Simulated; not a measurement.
**NH3+ (doublet): PBE, BLYP, r2SCAN, B97M-V, PBE0, B3LYP, wB97M-V, B2PLYP over vertical gaps between states, def2-QZVPP**

Aim: run NH3+ (doublet) with these functionals over vertical gaps between states, and hold them against the top wave-function level at the same points.

Computed with an electronic-structure code, Gaussian basis. Level: def2-QZVPP, all electrons in the functionals, frozen cores in the correlation of double hybrids and RPA.

To be run: PBE, BLYP, r2SCAN, B97M-V, PBE0, B3LYP, wB97M-V, B2PLYP, at charge 1, doublet; charge 1, quartet.

### Step 1. The geometry

The geometry is a PBE0/def2-TZVP stationary point (not a proven minimum).

4 atoms, charge 1, spin multiplicity 2.

Atoms are counted from 1 here; the program's logs count them from 0.

Bond lengths: N1–H2 1.024 Å, N1–H3 1.024 Å, N1–H4 1.024 Å. Angles: H2–N1–H3 120.0°, H2–N1–H4 120.0°, H3–N1–H4 120.0°.

No dispersion term is added; B97M-V, wB97M-V hold VV10 nonlocal correlation. B3LYP takes the VWN-RPA correlation.

The geometry shown and the zero of energy belong to the point charge 1, doublet. The yardstick, UCCSD(T), and other wave-function levels (R restricted, U unrestricted, valence and pair active spaces) come from earlier runs.

### Step 2. PBE, charge 1, doublet

Contents of in.yaml:

```yaml
crystal:
  periodic: [false, false, false]
  atoms:
    - {symbol: N, position_ang: [0.000000, 0.000000, 0.000000]}
    - {symbol: H, position_ang: [1.024021, 0.013755, -0.000070]}
    - {symbol: H, position_ang: [-0.523923, 0.879946, -0.002762]}
    - {symbol: H, position_ang: [-0.500098, -0.893701, 0.002832]}
basis:
  gaussian: {orbitals: "def2-QZVPP.json"}
total_charge: 1
magnetization: {spin_polarized: true, initial_magnetization: 1}
hamiltonian: {xc: {name: PBE}}
output: {orbitals: {seedname: orbitals}}
```

Command:

```bash
$ dft run in.yaml --threads 1 --pin off --events-out ev --progress --plain --max-ram 2393MiB
```

Output:

```text
Functional definition: PBE
  name "PBE"
  cite "Perdew, Burke & Ernzerhof, Phys. Rev. Lett. 77, 3865 (1996) doi:10.1103/PhysRevLett.77.3865"
  parent pbe
  parameter kappa = 0.804
  parameter beta = 0.06672455060314922
  exchange = pbe_x(kappa = kappa, mu = beta*pi^2/3)
  correlation = pbe_c(beta = beta)
369 factors; their error is unknown
mean field evaluation 1: about -1517.1353 eV, gradient 5.5e1 eV
mean field evaluation 2: about -1509.5687 eV, gradient 6.4e1 eV
mean field evaluation 4: about -1527.6849 eV, gradient 1.6e-1 eV
mean field evaluation 8: about -1527.6828 eV, gradient 1.2e-1 eV
mean field evaluation 16: about -1527.6828 eV, gradient 3.8e-6 eV
mean field -1527.68278971 eV, -56.1413070214 hartree, gradient 3.8e-6 eV, S^2 0.753426; 0 other end points of the search recorded, 0 dependent functions left out
reference -1527.68281190 eV, -56.1413078368 hartree; 5, 4 occupied and 142, 143 virtual orbitals, 369 factors
Total energy: -1527.68281190 eV, -56.1413078368 hartree
```

Run time: 1.6 s. Hardware: 1 thread of Arm Neoverse V2, shared host.

From the report: ⟨S²⟩ of the determinant 0.753 (pure doublet: 0.75).

### Step 3. PBE, charge 1, quartet

Changes to in.yaml since step 2:

```diff
@@ -10,3 +10,3 @@
 total_charge: 1
-magnetization: {spin_polarized: true, initial_magnetization: 1}
+magnetization: {spin_polarized: true, initial_magnetization: 3}
 hamiltonian: {xc: {name: PBE}}
```

The command is unchanged.

Output:

```text
Functional definition: PBE
  name "PBE"
  cite "Perdew, Burke & Ernzerhof, Phys. Rev. Lett. 77, 3865 (1996) doi:10.1103/PhysRevLett.77.3865"
  parent pbe
  parameter kappa = 0.804
  parameter beta = 0.06672455060314922
  exchange = pbe_x(kappa = kappa, mu = beta*pi^2/3)
  correlation = pbe_c(beta = beta)
369 factors; their error is unknown
mean field evaluation 1: about -1507.9687 eV, gradient 3.8e1 eV
mean field evaluation 2: about -1507.3055 eV, gradient 3.8e1 eV
mean field evaluation 4: about -1513.2264 eV, gradient 3.3e0 eV
mean field evaluation 8: about -1513.3062 eV, gradient 8.1e-2 eV
mean field evaluation 16: about -1513.3045 eV, gradient 9.3e-5 eV
mean field evaluation 32: about -1513.2659 eV, gradient 1.2e-3 eV
mean field -1513.30452678 eV, -55.6129156044 hartree, gradient 2.6e-6 eV, S^2 3.752413; 5 other end points of the search recorded, 0 dependent functions left out
reference -1513.30456889 eV, -55.6129171521 hartree; 6, 3 occupied and 141, 144 virtual orbitals, 369 factors
Total energy: -1513.30456889 eV, -55.6129171521 hartree
```

Wall time 6 s (1 thread of Arm Neoverse V2, shared host).

From the report: ⟨S²⟩ of the determinant 3.752 (pure quartet: 3.75).

From charge 1, doublet: +1387.3 kJ/mol.

### Step 4. BLYP, charge 1, doublet

Changes to in.yaml since step 3:

```diff
@@ -10,4 +10,3 @@
 total_charge: 1
-magnetization: {spin_polarized: true, initial_magnetization: 3}
-hamiltonian: {xc: {name: PBE}}
-output: {orbitals: {seedname: orbitals}}
+magnetization: {spin_polarized: true, initial_magnetization: 1}
+hamiltonian: {xc: {name: BLYP}}
```

Same command.

Output:

```text
Functional definition: BLYP
  name "BLYP"
  cite "Becke, Phys. Rev. A 38, 3098 (1988) doi:10.1103/PhysRevA.38.3098"
  cite "Lee, Yang & Parr, Phys. Rev. B 37, 785 (1988) doi:10.1103/PhysRevB.37.785"
  parameter beta = 0.0042
  parameter a = 0.04918
  parameter b = 0.132
  parameter c = 0.2533
  parameter d = 0.349
  exchange = b88_x(beta = beta)
  correlation = lyp_c(a = a, b = b, c = c, d = d)
369 factors; their error is unknown
mean field evaluation 1: about -1517.6941 eV, gradient 5.7e1 eV
mean field evaluation 2: about -1508.1158 eV, gradient 6.8e1 eV
mean field evaluation 4: about -1529.1225 eV, gradient 1.7e-1 eV
mean field evaluation 8: about -1529.1204 eV, gradient 1.3e-1 eV
mean field evaluation 16: about -1529.1204 eV, gradient 6.0e-6 eV
mean field -1529.12041040 eV, -56.1941386072 hartree, gradient 6.0e-6 eV, S^2 0.753086; 0 other end points of the search recorded, 0 dependent functions left out
reference -1529.12059454 eV, -56.1941453743 hartree; 5, 4 occupied and 142, 143 virtual orbitals, 369 factors
Total energy: -1529.12059454 eV, -56.1941453743 hartree
```

Wall time 1.9 s (1 thread of Arm Neoverse V2, shared host).

From the report: ⟨S²⟩ of the determinant 0.753 (pure doublet: 0.75).

### Step 5. BLYP, charge 1, quartet

Changes to in.yaml since step 4:

```diff
@@ -10,3 +10,3 @@
 total_charge: 1
-magnetization: {spin_polarized: true, initial_magnetization: 1}
+magnetization: {spin_polarized: true, initial_magnetization: 3}
 hamiltonian: {xc: {name: BLYP}}
```

Launched as before.

Output:

```text
Functional definition: BLYP
  name "BLYP"
  cite "Becke, Phys. Rev. A 38, 3098 (1988) doi:10.1103/PhysRevA.38.3098"
  cite "Lee, Yang & Parr, Phys. Rev. B 37, 785 (1988) doi:10.1103/PhysRevB.37.785"
  parameter beta = 0.0042
  parameter a = 0.04918
  parameter b = 0.132
  parameter c = 0.2533
  parameter d = 0.349
  exchange = b88_x(beta = beta)
  correlation = lyp_c(a = a, b = b, c = c, d = d)
369 factors; their error is unknown
mean field evaluation 1: about -1508.9313 eV, gradient 3.9e1 eV
mean field evaluation 2: about -1506.2918 eV, gradient 4.4e1 eV
mean field evaluation 4: about -1512.7704 eV, gradient 1.6e1 eV
mean field evaluation 8: about -1514.7245 eV, gradient 1.0e-1 eV
mean field evaluation 16: about -1514.7227 eV, gradient 9.6e-4 eV
mean field evaluation 32: about -1514.6979 eV, gradient 1.1e-1 eV
mean field evaluation 64: about -1514.7032 eV, gradient 3.9e-1 eV
mean field -1514.72275511 eV, -55.6650345344 hartree, gradient 2.0e-6 eV, S^2 3.752046; 5 other end points of the search recorded, 0 dependent functions left out
reference -1514.72304034 eV, -55.6650450165 hartree; 6, 3 occupied and 141, 144 virtual orbitals, 369 factors
Total energy: -1514.72304034 eV, -55.6650450165 hartree
```

Wall time 7.5 s (1 thread of Arm Neoverse V2, shared host).

From the report: ⟨S²⟩ of the determinant 3.752 (pure quartet: 3.75).

From charge 1, doublet: +1389.2 kJ/mol.

### Step 6. r2SCAN, charge 1, doublet

Changes to in.yaml since step 5:

```diff
@@ -10,3 +10,3 @@
 total_charge: 1
-magnetization: {spin_polarized: true, initial_magnetization: 3}
-hamiltonian: {xc: {name: BLYP}}
+magnetization: {spin_polarized: true, initial_magnetization: 1}
+hamiltonian: {xc: {name: r2SCAN}}
```

The command is unchanged.

Output:

```text
Functional definition: r2SCAN
  name "r2SCAN"
  cite "Furness, Kaplan, Ning, Perdew & Sun, J. Phys. Chem. Lett. 11, 8208 (2020) doi:10.1021/acs.jpclett.0c02405"
  cite "Furness, Kaplan, Ning, Perdew & Sun, J. Phys. Chem. Lett. 11, 9248 (2020) doi:10.1021/acs.jpclett.0c03077"
  parent r2scan
  parameter k0 = 0.174
  parameter k1 = 0.065
  parameter a1 = 4.9479
  exchange = r2scan_x(k0 = k0, k1 = k1, a1 = a1)
  correlation = r2scan_c
369 factors; their error is unknown
mean field evaluation 1: about -1520.2381 eV, gradient 5.0e1 eV
mean field evaluation 2: about -1518.4678 eV, gradient 5.1e1 eV
mean field evaluation 4: about -1528.9020 eV, gradient 2.8e-1 eV
mean field evaluation 8: about -1528.9009 eV, gradient 4.6e-3 eV
mean field -1528.90094190 eV, -56.1860732885 hartree, gradient 4.3e-5 eV, S^2 0.755859; 0 other end points of the search recorded, 0 dependent functions left out
reference -1528.90094864 eV, -56.1860735362 hartree; 5, 4 occupied and 142, 143 virtual orbitals, 369 factors
Total energy: -1528.90094864 eV, -56.1860735362 hartree
```

Wall time 2.7 s (1 thread of Arm Neoverse V2, shared host).

From the report: ⟨S²⟩ of the determinant 0.756 (pure doublet: 0.75).

### Step 7. r2SCAN, charge 1, quartet

Changes to in.yaml since step 6:

```diff
@@ -10,3 +10,3 @@
 total_charge: 1
-magnetization: {spin_polarized: true, initial_magnetization: 1}
+magnetization: {spin_polarized: true, initial_magnetization: 3}
 hamiltonian: {xc: {name: r2SCAN}}
```

Launched as before.

Output:

```text
Functional definition: r2SCAN
  name "r2SCAN"
  cite "Furness, Kaplan, Ning, Perdew & Sun, J. Phys. Chem. Lett. 11, 8208 (2020) doi:10.1021/acs.jpclett.0c02405"
  cite "Furness, Kaplan, Ning, Perdew & Sun, J. Phys. Chem. Lett. 11, 9248 (2020) doi:10.1021/acs.jpclett.0c03077"
  parent r2scan
  parameter k0 = 0.174
  parameter k1 = 0.065
  parameter a1 = 4.9479
  exchange = r2scan_x(k0 = k0, k1 = k1, a1 = a1)
  correlation = r2scan_c
369 factors; their error is unknown
mean field evaluation 1: about -1509.9978 eV, gradient 3.4e1 eV
mean field evaluation 2: about -1510.8428 eV, gradient 3.0e1 eV
mean field evaluation 4: about -1514.3062 eV, gradient 2.1e0 eV
mean field evaluation 8: about -1514.3326 eV, gradient 4.0e-2 eV
mean field evaluation 16: about -1514.3326 eV, gradient 8.8e-5 eV
mean field evaluation 32: about -1514.2913 eV, gradient 4.2e-6 eV
mean field -1514.33262517 eV, -55.6506975236 hartree, gradient 5.0e-6 eV, S^2 3.754846; 4 other end points of the search recorded, 0 dependent functions left out
reference -1514.33263952 eV, -55.6506980507 hartree; 6, 3 occupied and 141, 144 virtual orbitals, 369 factors
Total energy: -1514.33263952 eV, -55.6506980507 hartree
```

Wall time 17 s (1 thread of Arm Neoverse V2, shared host).

From the report: ⟨S²⟩ of the determinant 3.755 (pure quartet: 3.75).

From charge 1, doublet: +1405.6 kJ/mol.

### Step 8. B97M-V, charge 1, doublet

Changes to in.yaml since step 7:

```diff
@@ -10,3 +10,3 @@
 total_charge: 1
-magnetization: {spin_polarized: true, initial_magnetization: 3}
-hamiltonian: {xc: {name: r2SCAN}}
+magnetization: {spin_polarized: true, initial_magnetization: 1}
+hamiltonian: {xc: {name: B97M-V}}
```

Launched as before.

Output:

```text
Functional definition: B97M-V
  name "B97M-V"
  cite "Mardirossian & Head-Gordon, J. Chem. Phys. 142, 074111 (2015) doi:10.1063/1.4907719"
  cite "Becke, J. Chem. Phys. 107, 8554 (1997) doi:10.1063/1.475007"
  cite "Vydrov & Van Voorhis, J. Chem. Phys. 133, 244103 (2010) doi:10.1063/1.3521275"
  # Of w^i u^j: cxij and so on, Table III.
  parameter cx00 = 1.000
  parameter cx01 = 1.308
  parameter cx02 = 1.901
  parameter cx10 = 0.416
  parameter cx11 = 3.070
  parameter css00 = 1.000
  parameter css02 = -1.855
  parameter css10 = -5.668
  parameter css32 = -20.497
  parameter css42 = -20.364
  parameter cos00 = 1.000
  parameter cos01 = 1.573
  parameter cos03 = -6.298
  parameter cos10 = 2.535
  parameter cos32 = -6.427
  parameter b = 6.0
  parameter c = 0.01
  gx(w, u) = cx00 + cx01*u + cx02*u^2 + (cx10 + cx11*u)*w
  gss(w, u) = css00 + css02*u^2 + css10*w + (css32*w^3 + css42*w^4)*u^2
  gos(w, u) = cos00 + cos01*u + cos03*u^3 + cos10*w + cos32*w^3*u^2
  exchange = spin_sum(e_x_unif_s*gx(b97_w, b97_u_x))
  correlation = spin_sum(e_c_pw_mod_same_spin*gss(b97_w, b97_u_same))
      + integral(e_c_pw_mod_opposite_spin*gos(b97_w_opposite, b97_u_opposite)) + vv10(b, c)
369 factors; their error is unknown
mean field evaluation 1: about -1521.5848 eV, gradient 4.6e1 eV
mean field evaluation 2: about -1519.7390 eV, gradient 4.8e1 eV
mean field evaluation 4: about -1529.3306 eV, gradient 2.4e-1 eV
mean field evaluation 8: about -1529.3311 eV, gradient 3.8e-3 eV
mean field evaluation 16: about -1529.3311 eV, gradient 1.6e-5 eV
mean field -1529.33107489 eV, -56.2018803844 hartree, gradient 1.6e-5 eV, S^2 0.755402; 0 other end points of the search recorded, 0 dependent functions left out
reference -1529.33110558 eV, -56.2018815122 hartree; 5, 4 occupied and 142, 143 virtual orbitals, 369 factors
Total energy: -1529.33110558 eV, -56.2018815122 hartree
```

It took 4.9 s on 1 thread of Arm Neoverse V2, shared host.

From the report: ⟨S²⟩ of the determinant 0.755 (pure doublet: 0.75).

### Step 9. B97M-V, charge 1, quartet

Changes to in.yaml since step 8:

```diff
@@ -10,3 +10,3 @@
 total_charge: 1
-magnetization: {spin_polarized: true, initial_magnetization: 1}
+magnetization: {spin_polarized: true, initial_magnetization: 3}
 hamiltonian: {xc: {name: B97M-V}}
```

The command is unchanged.

Output:

```text
Functional definition: B97M-V
  name "B97M-V"
  cite "Mardirossian & Head-Gordon, J. Chem. Phys. 142, 074111 (2015) doi:10.1063/1.4907719"
  cite "Becke, J. Chem. Phys. 107, 8554 (1997) doi:10.1063/1.475007"
  cite "Vydrov & Van Voorhis, J. Chem. Phys. 133, 244103 (2010) doi:10.1063/1.3521275"
  # Of w^i u^j: cxij and so on, Table III.
  parameter cx00 = 1.000
  parameter cx01 = 1.308
  parameter cx02 = 1.901
  parameter cx10 = 0.416
  parameter cx11 = 3.070
  parameter css00 = 1.000
  parameter css02 = -1.855
  parameter css10 = -5.668
  parameter css32 = -20.497
  parameter css42 = -20.364
  parameter cos00 = 1.000
  parameter cos01 = 1.573
  parameter cos03 = -6.298
  parameter cos10 = 2.535
  parameter cos32 = -6.427
  parameter b = 6.0
  parameter c = 0.01
  gx(w, u) = cx00 + cx01*u + cx02*u^2 + (cx10 + cx11*u)*w
  gss(w, u) = css00 + css02*u^2 + css10*w + (css32*w^3 + css42*w^4)*u^2
  gos(w, u) = cos00 + cos01*u + cos03*u^3 + cos10*w + cos32*w^3*u^2
  exchange = spin_sum(e_x_unif_s*gx(b97_w, b97_u_x))
  correlation = spin_sum(e_c_pw_mod_same_spin*gss(b97_w, b97_u_same))
      + integral(e_c_pw_mod_opposite_spin*gos(b97_w_opposite, b97_u_opposite)) + vv10(b, c)
369 factors; their error is unknown
mean field evaluation 1: about -1510.7949 eV, gradient 3.2e1 eV
mean field evaluation 2: about -1511.5129 eV, gradient 2.8e1 eV
mean field evaluation 4: about -1514.6709 eV, gradient 9.8e-1 eV
mean field evaluation 8: about -1514.6793 eV, gradient 3.6e-2 eV
mean field evaluation 16: about -1514.6793 eV, gradient 1.8e-4 eV
mean field evaluation 32: about -1514.6734 eV, gradient 1.1e-2 eV
mean field evaluation 64: about -1513.7588 eV, gradient 1.2e1 eV
mean field -1514.67927156 eV, -55.6634365434 hartree, gradient 2.9e-6 eV, S^2 3.754670; 4 other end points of the search recorded, 0 dependent functions left out
reference -1514.67932725 eV, -55.6634385897 hartree; 6, 3 occupied and 141, 144 virtual orbitals, 369 factors
Total energy: -1514.67932725 eV, -55.6634385897 hartree
```

Wall time 56 s (1 thread of Arm Neoverse V2, shared host); peak memory 0.25 GiB.

From the report: ⟨S²⟩ of the determinant 3.755 (pure quartet: 3.75).

From charge 1, doublet: +1413.7 kJ/mol.

### Step 10. PBE0, charge 1, doublet

Changes to in.yaml since step 9:

```diff
@@ -10,3 +10,4 @@
 total_charge: 1
-magnetization: {spin_polarized: true, initial_magnetization: 3}
-hamiltonian: {xc: {name: B97M-V}}
+magnetization: {spin_polarized: true, initial_magnetization: 1}
+hamiltonian: {xc: {name: PBE0}}
+output: {orbitals: {seedname: orbitals}}
```

Launched as before.

Output:

```text
Functional definition: PBE0
  name "PBE0"
  cite "Adamo & Barone, J. Chem. Phys. 110, 6158 (1999) doi:10.1063/1.478522"
  cite "Perdew, Burke & Ernzerhof, Phys. Rev. Lett. 77, 3865 (1996) doi:10.1103/PhysRevLett.77.3865"
  parent pbe
  parameter a = 0.25
  parameter kappa = 0.804
  parameter beta = 0.06672455060314922
  exchange = (1 - a)*pbe_x(kappa = kappa, mu = beta*pi^2/3) + a*exact_x
  correlation = pbe_c(beta = beta)
369 factors; their error is unknown
mean field evaluation 1: about -1520.7720 eV, gradient 4.6e1 eV
mean field evaluation 2: about -1521.1104 eV, gradient 4.1e1 eV
mean field evaluation 4: about -1527.9278 eV, gradient 1.6e-1 eV
mean field evaluation 8: about -1527.9281 eV, gradient 1.1e-1 eV
mean field evaluation 16: about -1527.9282 eV, gradient 6.4e-5 eV
mean field -1527.92817635 eV, -56.1503248140 hartree, gradient 6.4e-5 eV, S^2 0.754399; 0 other end points of the search recorded, 0 dependent functions left out
reference -1527.92819273 eV, -56.1503254158 hartree; 5, 4 occupied and 142, 143 virtual orbitals, 369 factors
Total energy: -1527.92819273 eV, -56.1503254158 hartree
```

Run time: 1.7 s. Hardware: 1 thread of Arm Neoverse V2, shared host.

From the report: ⟨S²⟩ of the determinant 0.754 (pure doublet: 0.75).

### Step 11. PBE0, charge 1, quartet

Changes to in.yaml since step 10:

```diff
@@ -10,3 +10,3 @@
 total_charge: 1
-magnetization: {spin_polarized: true, initial_magnetization: 1}
+magnetization: {spin_polarized: true, initial_magnetization: 3}
 hamiltonian: {xc: {name: PBE0}}
```

The command is unchanged.

Output:

```text
Functional definition: PBE0
  name "PBE0"
  cite "Adamo & Barone, J. Chem. Phys. 110, 6158 (1999) doi:10.1063/1.478522"
  cite "Perdew, Burke & Ernzerhof, Phys. Rev. Lett. 77, 3865 (1996) doi:10.1103/PhysRevLett.77.3865"
  parent pbe
  parameter a = 0.25
  parameter kappa = 0.804
  parameter beta = 0.06672455060314922
  exchange = (1 - a)*pbe_x(kappa = kappa, mu = beta*pi^2/3) + a*exact_x
  correlation = pbe_c(beta = beta)
369 factors; their error is unknown
mean field evaluation 1: about -1509.9559 eV, gradient 3.0e1 eV
mean field evaluation 2: about -1511.4152 eV, gradient 2.2e1 eV
mean field evaluation 4: about -1513.3455 eV, gradient 8.9e-1 eV
mean field evaluation 8: about -1513.3594 eV, gradient 2.5e-2 eV
mean field evaluation 16: about -1513.3601 eV, gradient 3.3e-4 eV
mean field evaluation 32: about -1513.3601 eV, gradient 9.5e-2 eV
mean field -1513.36008106 eV, -55.6149571867 hartree, gradient 6.6e-6 eV, S^2 3.753210; 3 other end points of the search recorded, 0 dependent functions left out
reference -1513.36011268 eV, -55.6149583488 hartree; 6, 3 occupied and 141, 144 virtual orbitals, 369 factors
Total energy: -1513.36011268 eV, -55.6149583488 hartree
```

Run time: 6.5 s. Hardware: 1 thread of Arm Neoverse V2, shared host.

From the report: ⟨S²⟩ of the determinant 3.753 (pure quartet: 3.75).

From charge 1, doublet: +1405.6 kJ/mol.

### Step 12. B3LYP, charge 1, doublet

Changes to in.yaml since step 11:

```diff
@@ -10,4 +10,3 @@
 total_charge: 1
-magnetization: {spin_polarized: true, initial_magnetization: 3}
-hamiltonian: {xc: {name: PBE0}}
-output: {orbitals: {seedname: orbitals}}
+magnetization: {spin_polarized: true, initial_magnetization: 1}
+hamiltonian: {xc: {name: B3LYP}}
```

Launched as before.

Output:

```text
Functional definition: B3LYP
  name "B3LYP"
  cite "Stephens, Devlin, Chabalowski & Frisch, J. Phys. Chem. 98, 11623 (1994) doi:10.1021/j100096a001"
  cite "Becke, Phys. Rev. A 38, 3098 (1988) doi:10.1103/PhysRevA.38.3098"
  cite "Lee, Yang & Parr, Phys. Rev. B 37, 785 (1988) doi:10.1103/PhysRevB.37.785"
  cite "Vosko, Wilk & Nusair, Can. J. Phys. 58, 1200 (1980) doi:10.1139/p80-159"
  parameter a0 = 0.2
  parameter ax = 0.72
  parameter ac = 0.81
  exchange = (1 - a0 - ax)*slater_x + ax*b88_x + a0*exact_x
  correlation = (1 - ac)*vwn_rpa_c + ac*lyp_c
369 factors; their error is unknown
mean field evaluation 1: about -1521.3599 eV, gradient 4.9e1 eV
mean field evaluation 2: about -1520.0313 eV, gradient 4.9e1 eV
mean field evaluation 4: about -1529.7684 eV, gradient 1.5e-1 eV
mean field evaluation 8: about -1529.7683 eV, gradient 1.2e-1 eV
mean field -1529.76830830 eV, -56.2179484159 hartree, gradient 3.8e-5 eV, S^2 0.753681; 0 other end points of the search recorded, 0 dependent functions left out
reference -1529.76844425 eV, -56.2179534119 hartree; 5, 4 occupied and 142, 143 virtual orbitals, 369 factors
Total energy: -1529.76844425 eV, -56.2179534119 hartree
```

It took 1.9 s on 1 thread of Arm Neoverse V2, shared host.

From the report: ⟨S²⟩ of the determinant 0.754 (pure doublet: 0.75).

### Step 13. B3LYP, charge 1, quartet

Changes to in.yaml since step 12:

```diff
@@ -10,3 +10,3 @@
 total_charge: 1
-magnetization: {spin_polarized: true, initial_magnetization: 1}
+magnetization: {spin_polarized: true, initial_magnetization: 3}
 hamiltonian: {xc: {name: B3LYP}}
```

The command is unchanged.

Output:

```text
Functional definition: B3LYP
  name "B3LYP"
  cite "Stephens, Devlin, Chabalowski & Frisch, J. Phys. Chem. 98, 11623 (1994) doi:10.1021/j100096a001"
  cite "Becke, Phys. Rev. A 38, 3098 (1988) doi:10.1103/PhysRevA.38.3098"
  cite "Lee, Yang & Parr, Phys. Rev. B 37, 785 (1988) doi:10.1103/PhysRevB.37.785"
  cite "Vosko, Wilk & Nusair, Can. J. Phys. 58, 1200 (1980) doi:10.1139/p80-159"
  parameter a0 = 0.2
  parameter ax = 0.72
  parameter ac = 0.81
  exchange = (1 - a0 - ax)*slater_x + ax*b88_x + a0*exact_x
  correlation = (1 - ac)*vwn_rpa_c + ac*lyp_c
369 factors; their error is unknown
mean field evaluation 1: about -1511.1393 eV, gradient 3.3e1 eV
mean field evaluation 2: about -1512.3239 eV, gradient 2.7e1 eV
mean field evaluation 4: about -1515.1630 eV, gradient 1.1e0 eV
mean field evaluation 8: about -1515.1742 eV, gradient 1.9e-2 eV
mean field evaluation 16: about -1515.1743 eV, gradient 9.2e-5 eV
mean field evaluation 32: about -1515.1743 eV, gradient 6.2e-3 eV
mean field -1515.17425815 eV, -55.6816269649 hartree, gradient 2.6e-6 eV, S^2 3.752564; 3 other end points of the search recorded, 0 dependent functions left out
reference -1515.17447331 eV, -55.6816348721 hartree; 6, 3 occupied and 141, 144 virtual orbitals, 369 factors
Total energy: -1515.17447331 eV, -55.6816348721 hartree
```

Wall time 6.5 s (1 thread of Arm Neoverse V2, shared host).

From the report: ⟨S²⟩ of the determinant 3.753 (pure quartet: 3.75).

From charge 1, doublet: +1408.1 kJ/mol.

(Continued in part 2 of 2.)
